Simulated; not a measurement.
**CH₂Li (doublet): from Hartree-Fock to the top rungs at distance C1–Li2 = 1.716 Å, 6-31G**

How much of the correlation energy of CH₂Li (doublet) does each wave-function method recover here?

Method: 6-31G, core rule «outside noble gas», up to 2 orbitals frozen; program: unnamed code, Gaussian basis.

Plan: UHF; CCSD(T) on ROHF; CCSD(T) on UHF; BCCD(T) on ROHF; CISD as a restricted active space (open shells left free, so some higher excitations enter); CCSDT(Q) on ROHF; CCSDT(Q) on UHF; CCSDTQ on ROHF; CASSCF and MRCISD+Q, 3 electrons in 3 orbitals; CASSCF and NEVPT2, 3 electrons in 3 orbitals; Full CI.

51 further runs of the same task are left out: 33 for a known fault of the program, 12 that didn't finish, 6 set aside as unsound or not needed. Runs told in other sessions of the task aren't counted.

### 1 What is computed

The geometry derives from a PBE0/def2-TZVP stationary point (not a proven minimum). One bond is set to the value named and the two fragments are kept rigid.

4 atoms, charge 0, spin multiplicity 2.

Atoms are counted from 1 here; the program's logs count them from 0.

Bond lengths: C1–Li2 1.716 Å, C1–H3 1.100 Å, C1–H4 1.100 Å. Angles: Li2–C1–H3 127.2°, Li2–C1–H4 127.2°, H3–C1–H4 105.6°.

In the tables R marks a restricted open-shell determinant and U an unrestricted one; 'pair' is the active space of 3 electrons in 3 orbitals; energies count from the table's Hartree-Fock row.

### 2 UHF

Input file in.yaml:

```yaml
crystal:
  periodic: [false, false, false]
  atoms:
    - {symbol: C, position_ang: [0.000000, 0.000000, 0.504116]}
    - {symbol: Li, position_ang: [0.000000, 0.000000, -1.211884]}
    - {symbol: H, position_ang: [0.000000, 0.876160, 1.169171]}
    - {symbol: H, position_ang: [0.000000, -0.876160, 1.169171]}
basis:
  gaussian: {orbitals: 6-31G}
magnetization: {spin_polarized: true, initial_magnetization: 1}
hamiltonian: {xc: hf}
output: {orbitals: {seedname: orbitals}}
```

On the command line:

```console
$ dft run in.yaml --threads 1 --pin off --events-out ev --progress --plain --max-ram 2393MiB
```

Log:

```text
Functional definition: HF
  name "HF"
  cite "Fock, Z. Phys. 61, 126 (1930) doi:10.1007/BF01340294"
  parent pbe
  exchange = exact_x
  correlation = 0
317 factors; integrals over basis functions are off by at most 2.7e-4 eV
mean field evaluation 1: about -1260.6172 eV, gradient 1.4e1 eV
mean field evaluation 2: about -1260.6385 eV, gradient 1.4e1 eV
mean field evaluation 4: about -1261.8352 eV, gradient 8.3e-1 eV
mean field evaluation 8: about -1261.8456 eV, gradient 1.6e-3 eV
mean field -1261.84559764 eV, -46.3719704038 hartree, gradient 7.8e-6 eV, S^2 0.756785; 0 other end points of the search recorded, 0 dependent functions left out
reference -1261.84559764 eV, -46.3719704038 hartree; 6, 5 occupied and 16, 17 virtual orbitals, 317 factors
Total energy: -1261.84559764 eV, -46.3719704038 hartree
```

Wall time 0.12 s (1 thread of AMD EPYC 7B13, shared host).

From the report: ⟨S²⟩ of the determinant 0.757 (pure doublet: 0.75).

### 3 CCSD(T) on ROHF

Edit in.yaml of step 2 so:

```diff
@@ -9,4 +9,3 @@
   gaussian: {orbitals: 6-31G}
-magnetization: {spin_polarized: true, initial_magnetization: 1}
-hamiltonian: {xc: hf}
-output: {orbitals: {seedname: orbitals}}
+magnetization: {spin_polarized: false, initial_magnetization: 1}
+correlation: {method: ccsd_t, electrons: outside_noble_gas}
```

Launched as before.

Log:

```text
Functional definition: HF
  name "HF"
  cite "Fock, Z. Phys. 61, 126 (1930) doi:10.1007/BF01340294"
  parent pbe
  exchange = exact_x
  correlation = 0
317 factors; integrals over basis functions are off by at most 2.7e-4 eV
mean field evaluation 1: about -1260.6757 eV, gradient 1.9e1 eV
mean field evaluation 2: about -1260.6973 eV, gradient 1.9e1 eV
mean field evaluation 4: about -1261.6148 eV, gradient 6.8e0 eV
mean field evaluation 8: about -1261.7988 eV, gradient 4.2e-2 eV
mean field evaluation 16: about -1261.7408 eV, gradient 2.2e0 eV
mean field evaluation 32: about -1259.0990 eV, gradient 6.9e-1 eV
mean field evaluation 64: about -1257.0753 eV, gradient 1.9e-4 eV
mean field -1261.79827443 eV, -46.3702313079 hartree, gradient 1.7e-6 eV, S^2 0.750000; 2 other end points of the search recorded, 0 dependent functions left out
mean field evaluation 96: about -1258.1003 eV, gradient 8.4e-2 eV
determinant -1261.79827443 eV, -46.3702313079 hartree, with singles and doubles -1264.41265832 eV, -46.4663081436 hartree
determinant -1259.20783467 eV, -46.2750344023 hartree, with singles and doubles -1261.56441321 eV, -46.3616370663 hartree
determinant -1259.10722094 eV, -46.2713369162 hartree, with singles and doubles -1261.88863033 eV, -46.3735518257 hartree
2 core orbitals not correlated: weight in the atoms' cores, before any rotation towards them, 1.000 or more for the frozen orbitals, at most 0.000 for the correlated occupied ones
reference -1261.79827443 eV, -46.3702313079 hartree; 4, 3 occupied and 16, 17 virtual orbitals, 317 factors
second order -2.14498113 eV of doubles, -0.02526797 eV of singles
cycle   1  -2.61477300 eV  change   -3.9e-4 eV  update   9.7e-4
cycle   2  -2.61501184 eV  change   -2.4e-4 eV  update   7.2e-4
cycle   3  -2.61513513 eV  change   -1.2e-4 eV  update   4.2e-4
cycle   4  -2.61510257 eV  change    3.3e-5 eV  update   1.7e-4
cycle   5  -2.61521464 eV  change   -1.1e-4 eV  update   6.5e-5
cycle   6  -2.61527959 eV  change   -6.5e-5 eV  update   3.1e-5
cycle   7  -2.61525979 eV  change    2.0e-5 eV  update   1.3e-5
cycle   8  -2.61525005 eV  change    9.7e-6 eV  update   4.2e-6
cycle   9  -2.61524952 eV  change    5.3e-7 eV  update   1.5e-6
perturbative correction -0.04400209 eV, -0.0016170469 hartree
Total energy: -1264.45752605 eV, -46.4679570021 hartree
```

Run time: 0.54 s. Hardware: 1 thread of AMD EPYC 7B13, shared host.

From the report: correlation -2.6593 eV; T1 0.022; largest double amplitude 0.04.

### 4 CCSD(T) on UHF

Edit in.yaml of step 3 so:

```diff
@@ -9,3 +9,3 @@
   gaussian: {orbitals: 6-31G}
-magnetization: {spin_polarized: false, initial_magnetization: 1}
+magnetization: {spin_polarized: true, initial_magnetization: 1}
 correlation: {method: ccsd_t, electrons: outside_noble_gas}
```

The command is unchanged.

Log:

```text
Functional definition: HF
  name "HF"
  cite "Fock, Z. Phys. 61, 126 (1930) doi:10.1007/BF01340294"
  parent pbe
  exchange = exact_x
  correlation = 0
317 factors; integrals over basis functions are off by at most 2.7e-4 eV
mean field evaluation 1: about -1260.6172 eV, gradient 1.4e1 eV
mean field evaluation 2: about -1260.6385 eV, gradient 1.4e1 eV
mean field evaluation 4: about -1261.8352 eV, gradient 8.3e-1 eV
mean field evaluation 8: about -1261.8456 eV, gradient 1.6e-3 eV
mean field evaluation 16: about -1261.8453 eV, gradient 9.2e-2 eV
mean field evaluation 32: about -1261.4745 eV, gradient 5.0e0 eV
mean field evaluation 64: about -1259.2082 eV, gradient 2.9e-4 eV
mean field evaluation 96: about -1258.1618 eV, gradient 7.9e0 eV
mean field evaluation 128: about -1257.9250 eV, gradient 9.1e-5 eV
mean field evaluation 160: about -1259.2082 eV, gradient 7.1e-3 eV
mean field evaluation 192: about -1257.7937 eV, gradient 1.1e-2 eV
mean field -1261.84559764 eV, -46.3719704038 hartree, gradient 3.9e-6 eV, S^2 0.756785; 6 other end points of the search recorded, 0 dependent functions left out
determinant -1261.84559764 eV, -46.3719704038 hartree, with singles and doubles -1264.39582437 eV, -46.4656895075 hartree
determinant -1259.20822170 eV, -46.2750486254 hartree, with singles and doubles -1261.55046364 eV, -46.3611244291 hartree
determinant -1259.16599189 eV, -46.2734967086 hartree, with singles and doubles -1261.88973405 eV, -46.3735923869 hartree
determinant -1258.95477855 eV, -46.2657347616 hartree, with singles and doubles -1261.04419579 eV, -46.3425194287 hartree
determinant -1258.09330149 eV, -46.2340760636 hartree, with singles and doubles -1260.61438180 eV, -46.3267240559 hartree
2 core orbitals not correlated: weight in the atoms' cores, before any rotation towards them, 1.000 or more for the frozen orbitals, at most 0.000 for the correlated occupied ones
reference -1261.84559764 eV, -46.3719704038 hartree; 4, 3 occupied and 16, 17 virtual orbitals, 317 factors
second order -2.13311134 eV of doubles, -0.00000000 eV of singles
cycle   1  -2.55299132 eV  change   -5.1e-2 eV  update   2.3e-2
cycle   2  -2.56388385 eV  change   -1.1e-2 eV  update   7.4e-3
cycle   3  -2.56732378 eV  change   -3.4e-3 eV  update   3.5e-3
cycle   4  -2.56799108 eV  change   -6.7e-4 eV  update   1.0e-3
cycle   5  -2.56797342 eV  change    1.8e-5 eV  update   4.2e-4
cycle   6  -2.56804791 eV  change   -7.4e-5 eV  update   2.3e-4
cycle   7  -2.56811930 eV  change   -7.1e-5 eV  update   1.3e-4
cycle   8  -2.56814729 eV  change   -2.8e-5 eV  update   6.6e-5
cycle   9  -2.56815504 eV  change   -7.8e-6 eV  update   2.8e-5
cycle  10  -2.56815366 eV  change    1.4e-6 eV  update   1.0e-5
cycle  11  -2.56815346 eV  change    2.0e-7 eV  update   4.1e-6
perturbative correction -0.04385498 eV, -0.0016116410 hartree
Total energy: -1264.45760609 eV, -46.4679599436 hartree
```

It took 0.7 s on 1 thread of AMD EPYC 7B13, shared host.

From the report: ⟨S²⟩ of the determinant 0.757 (pure doublet: 0.75); correlation -2.6120 eV; T1 0.019; largest double amplitude 0.04.

### 5 BCCD(T) on ROHF

Edit in.yaml of step 4 so:

```diff
@@ -9,3 +9,3 @@
   gaussian: {orbitals: 6-31G}
-magnetization: {spin_polarized: true, initial_magnetization: 1}
-correlation: {method: ccsd_t, electrons: outside_noble_gas}
+magnetization: {spin_polarized: false, initial_magnetization: 1}
+correlation: {method: bccd_t, electrons: outside_noble_gas}
```

Launched as before.

Log:

```text
Functional definition: HF
  name "HF"
  cite "Fock, Z. Phys. 61, 126 (1930) doi:10.1007/BF01340294"
  parent pbe
  exchange = exact_x
  correlation = 0
317 factors; integrals over basis functions are off by at most 2.7e-4 eV
mean field evaluation 1: about -1260.6757 eV, gradient 1.9e1 eV
mean field evaluation 2: about -1260.6973 eV, gradient 1.9e1 eV
mean field evaluation 4: about -1261.6148 eV, gradient 6.8e0 eV
mean field evaluation 8: about -1261.7988 eV, gradient 4.2e-2 eV
mean field evaluation 16: about -1261.7408 eV, gradient 2.2e0 eV
mean field evaluation 32: about -1259.0990 eV, gradient 6.9e-1 eV
mean field evaluation 64: about -1257.0753 eV, gradient 1.9e-4 eV
mean field -1261.79827443 eV, -46.3702313079 hartree, gradient 1.7e-6 eV, S^2 0.750000; 2 other end points of the search recorded, 0 dependent functions left out
mean field evaluation 96: about -1258.1003 eV, gradient 8.4e-2 eV
determinant -1261.79827443 eV, -46.3702313079 hartree, with singles and doubles -1264.41265832 eV, -46.4663081436 hartree
determinant -1259.20783467 eV, -46.2750344023 hartree, with singles and doubles -1261.56441321 eV, -46.3616370663 hartree
determinant -1259.10722094 eV, -46.2713369162 hartree, with singles and doubles -1261.88863033 eV, -46.3735518257 hartree
2 core orbitals not correlated: weight in the atoms' cores, before any rotation towards them, 1.000 or more for the frozen orbitals, at most 0.000 for the correlated occupied ones
reference -1261.79827443 eV, -46.3702313079 hartree; 4, 3 occupied and 16, 17 virtual orbitals, 317 factors
second order -2.14498113 eV of doubles, -0.02526797 eV of singles
cycle   1  -2.60964304 eV  change    4.7e-3 eV  update   4.7e-3
cycle   2  -2.60944304 eV  change    2.0e-4 eV  update   1.5e-3
cycle   3  -2.60912202 eV  change    3.2e-4 eV  update   9.3e-4
cycle   4  -2.60913755 eV  change   -1.6e-5 eV  update   3.3e-4
cycle   5  -2.60918215 eV  change   -4.5e-5 eV  update   1.6e-4
cycle   6  -2.60919412 eV  change   -1.2e-5 eV  update   9.8e-5
cycle   7  -2.60922553 eV  change   -3.1e-5 eV  update   4.9e-5
cycle   8  -2.60924213 eV  change   -1.7e-5 eV  update   2.1e-5
cycle   9  -2.60924081 eV  change    1.3e-6 eV  update   9.9e-6
cycle  10  -2.60923957 eV  change    1.2e-6 eV  update   4.4e-6
perturbative correction -0.04906390 eV, -0.0018030651 hartree
Total energy: -1264.45657791 eV, -46.4679221586 hartree
```

Run time: 0.64 s. Hardware: 1 thread of AMD EPYC 7B13, shared host.

From the report: correlation -2.6583 eV; largest double amplitude 0.04.

### 6 CISD as a restricted active space (open shells left free, so some higher excitations enter)

Edit in.yaml of step 5 so:

```diff
@@ -10,2 +10,2 @@
 magnetization: {spin_polarized: false, initial_magnetization: 1}
-correlation: {method: bccd_t, electrons: outside_noble_gas}
+correlation: {active_space: {ras: {orbitals: [3, 1, 16], electrons: 7, max_holes: 2, max_particles: 2}, fixed_orbitals: true}}
```

Launched as before.

Log:

```text
Functional definition: HF
  name "HF"
  cite "Fock, Z. Phys. 61, 126 (1930) doi:10.1007/BF01340294"
  parent pbe
  exchange = exact_x
  correlation = 0
317 factors; integrals over basis functions are off by at most 2.7e-4 eV
mean field evaluation 1: about -1260.6757 eV, gradient 1.9e1 eV
mean field evaluation 2: about -1260.6973 eV, gradient 1.9e1 eV
mean field evaluation 4: about -1261.6148 eV, gradient 6.8e0 eV
mean field evaluation 8: about -1261.7988 eV, gradient 4.2e-2 eV
mean field -1261.79827443 eV, -46.3702313079 hartree, gradient 1.7e-6 eV, S^2 0.750000; 0 other end points of the search recorded, 0 dependent functions left out
reference -1261.79827443 eV, -46.3702313079 hartree; 6, 5 occupied and 16, 17 virtual orbitals, 317 factors
state -1264.32039763 eV, -46.4629176257 hartree
Total energy: -1264.32039763 eV, -46.4629176257 hartree
```

It took 0.48 s on 1 thread of AMD EPYC 7B13, shared host.

From the report: 1,949 determinants.

### 7 CCSDT(Q) on ROHF

Edit in.yaml of step 6 so:

```diff
@@ -10,2 +10,2 @@
 magnetization: {spin_polarized: false, initial_magnetization: 1}
-correlation: {active_space: {ras: {orbitals: [3, 1, 16], electrons: 7, max_holes: 2, max_particles: 2}, fixed_orbitals: true}}
+correlation: {method: ccsdt_q, electrons: outside_noble_gas}
```

Launched as before.

Log:

```text
Functional definition: HF
  name "HF"
  cite "Fock, Z. Phys. 61, 126 (1930) doi:10.1007/BF01340294"
  parent pbe
  exchange = exact_x
  correlation = 0
498 factors; integrals over basis functions are off by at most 1.3e-7 eV
mean field evaluation 1: about -1260.6757 eV, gradient 1.9e1 eV
mean field evaluation 2: about -1260.6974 eV, gradient 1.9e1 eV
mean field evaluation 4: about -1261.6148 eV, gradient 6.8e0 eV
mean field evaluation 8: about -1261.7988 eV, gradient 4.2e-2 eV
mean field evaluation 16: about -1261.7408 eV, gradient 2.2e0 eV
mean field evaluation 32: about -1259.0990 eV, gradient 6.9e-1 eV
mean field evaluation 64: about -1257.0753 eV, gradient 1.9e-4 eV
mean field -1261.79829468 eV, -46.3702320520 hartree, gradient 1.7e-6 eV, S^2 0.750000; 2 other end points of the search recorded, 0 dependent functions left out
mean field evaluation 96: about -1258.0931 eV, gradient 1.5e-1 eV
determinant -1261.79829468 eV, -46.3702320520 hartree, with singles and doubles -1264.41268266 eV, -46.4663090380 hartree
determinant -1259.20784268 eV, -46.2750346968 hartree, with singles and doubles -1261.56442970 eV, -46.3616376723 hartree
determinant -1259.10724303 eV, -46.2713377277 hartree, with singles and doubles -1261.88866010 eV, -46.3735529199 hartree
2 core orbitals not correlated: weight in the atoms' cores, before any rotation towards them, 1.000 or more for the frozen orbitals, at most 0.000 for the correlated occupied ones
reference -1261.79829468 eV, -46.3702320520 hartree; 4, 3 occupied and 16, 17 virtual orbitals, 498 factors
second order -2.14501019 eV of doubles, -0.02526762 eV of singles
cycle   1  -2.46031786 eV  change   -2.9e-1 eV  update   5.2e-2
cycle   2  -2.62653309 eV  change   -1.7e-1 eV  update   2.3e-2
cycle   3  -2.66823996 eV  change   -4.2e-2 eV  update   1.3e-2
cycle   4  -2.66634293 eV  change    1.9e-3 eV  update   6.0e-3
cycle   5  -2.66586382 eV  change    4.8e-4 eV  update   3.6e-3
cycle   6  -2.66708223 eV  change   -1.2e-3 eV  update   1.9e-3
cycle   7  -2.66725377 eV  change   -1.7e-4 eV  update   1.2e-3
cycle   8  -2.66750786 eV  change   -2.5e-4 eV  update   7.1e-4
cycle   9  -2.66783326 eV  change   -3.3e-4 eV  update   4.4e-4
cycle  10  -2.66769841 eV  change    1.3e-4 eV  update   2.2e-4
cycle  11  -2.66773829 eV  change   -4.0e-5 eV  update   1.1e-4
cycle  12  -2.66775094 eV  change   -1.3e-5 eV  update   4.7e-5
cycle  13  -2.66778498 eV  change   -3.4e-5 eV  update   2.1e-5
cycle  14  -2.66779981 eV  change   -1.5e-5 eV  update   8.9e-6
cycle  15  -2.66780341 eV  change   -3.6e-6 eV  update   3.9e-6
cycle  16  -2.66780295 eV  change    4.6e-7 eV  update   2.1e-6
cycle  17  -2.66780202 eV  change    9.2e-7 eV  update   1.2e-6
cycle  18  -2.66780153 eV  change    5.0e-7 eV  update   6.5e-7
perturbative correction -0.00351411 eV, -0.0001291413 hartree
Total energy: -1264.46961032 eV, -46.4684010911 hartree
```

Run time: 2.8 s. Hardware: 1 thread of AMD EPYC 7B13, shared host.

From the report: correlation -2.6713 eV; T1 0.022; largest double amplitude 0.04.

### 8 CCSDT(Q) on UHF

Edit in.yaml of step 7 so:

```diff
@@ -9,3 +9,3 @@
   gaussian: {orbitals: 6-31G}
-magnetization: {spin_polarized: false, initial_magnetization: 1}
+magnetization: {spin_polarized: true, initial_magnetization: 1}
 correlation: {method: ccsdt_q, electrons: outside_noble_gas}
```

The command is unchanged.

Log:

```text
Functional definition: HF
  name "HF"
  cite "Fock, Z. Phys. 61, 126 (1930) doi:10.1007/BF01340294"
  parent pbe
  exchange = exact_x
  correlation = 0
498 factors; integrals over basis functions are off by at most 1.3e-7 eV
mean field evaluation 1: about -1260.6172 eV, gradient 1.4e1 eV
mean field evaluation 2: about -1260.6386 eV, gradient 1.4e1 eV
mean field evaluation 4: about -1261.8352 eV, gradient 8.3e-1 eV
mean field evaluation 8: about -1261.8456 eV, gradient 1.6e-3 eV
mean field evaluation 16: about -1261.8454 eV, gradient 9.2e-2 eV
mean field evaluation 32: about -1261.4773 eV, gradient 4.9e0 eV
mean field evaluation 64: about -1259.2082 eV, gradient 2.9e-4 eV
mean field evaluation 96: about -1258.1618 eV, gradient 7.9e0 eV
mean field evaluation 128: about -1257.9250 eV, gradient 9.1e-5 eV
mean field evaluation 160: about -1259.2082 eV, gradient 7.1e-3 eV
mean field evaluation 192: about -1257.7937 eV, gradient 1.1e-2 eV
mean field -1261.84561702 eV, -46.3719711158 hartree, gradient 4.0e-6 eV, S^2 0.756785; 6 other end points of the search recorded, 0 dependent functions left out
determinant -1261.84561702 eV, -46.3719711158 hartree, with singles and doubles -1264.39585114 eV, -46.4656904911 hartree
determinant -1259.20822971 eV, -46.2750489197 hartree, with singles and doubles -1261.55048255 eV, -46.3611251242 hartree
determinant -1259.16601437 eV, -46.2734975348 hartree, with singles and doubles -1261.88976356 eV, -46.3735934714 hartree
determinant -1258.95480068 eV, -46.2657355749 hartree, with singles and doubles -1261.04422313 eV, -46.3425204335 hartree
determinant -1258.09332405 eV, -46.2340768924 hartree, with singles and doubles -1260.61440975 eV, -46.3267250831 hartree
2 core orbitals not correlated: weight in the atoms' cores, before any rotation towards them, 1.000 or more for the frozen orbitals, at most 0.000 for the correlated occupied ones
reference -1261.84561702 eV, -46.3719711158 hartree; 4, 3 occupied and 16, 17 virtual orbitals, 498 factors
second order -2.13314038 eV of doubles, -0.00000000 eV of singles
cycle   1  -2.41476412 eV  change   -2.8e-1 eV  update   5.1e-2
cycle   2  -2.57781206 eV  change   -1.6e-1 eV  update   2.3e-2
cycle   3  -2.62162184 eV  change   -4.4e-2 eV  update   1.3e-2
cycle   4  -2.61954829 eV  change    2.1e-3 eV  update   5.8e-3
cycle   5  -2.61872165 eV  change    8.3e-4 eV  update   3.4e-3
cycle   6  -2.61978692 eV  change   -1.1e-3 eV  update   1.9e-3
cycle   7  -2.62003051 eV  change   -2.4e-4 eV  update   1.3e-3
cycle   8  -2.62034059 eV  change   -3.1e-4 eV  update   7.5e-4
cycle   9  -2.62069801 eV  change   -3.6e-4 eV  update   4.2e-4
cycle  10  -2.62056828 eV  change    1.3e-4 eV  update   2.0e-4
cycle  11  -2.62060217 eV  change   -3.4e-5 eV  update   1.0e-4
cycle  12  -2.62061134 eV  change   -9.2e-6 eV  update   4.6e-5
cycle  13  -2.62063946 eV  change   -2.8e-5 eV  update   2.0e-5
cycle  14  -2.62065260 eV  change   -1.3e-5 eV  update   8.7e-6
cycle  15  -2.62065516 eV  change   -2.6e-6 eV  update   3.8e-6
cycle  16  -2.62065432 eV  change    8.4e-7 eV  update   2.0e-6
cycle  17  -2.62065332 eV  change    1.0e-6 eV  update   1.2e-6
cycle  18  -2.62065284 eV  change    4.8e-7 eV  update   6.5e-7
perturbative correction -0.00375996 eV, -0.0001381760 hartree
Total energy: -1264.47002982 eV, -46.4684165073 hartree
```

Run time: 2.8 s. Hardware: 1 thread of AMD EPYC 7B13, shared host.

From the report: ⟨S²⟩ of the determinant 0.757 (pure doublet: 0.75); correlation -2.6244 eV; T1 0.019; largest double amplitude 0.04.

[end of part 1 of 2]
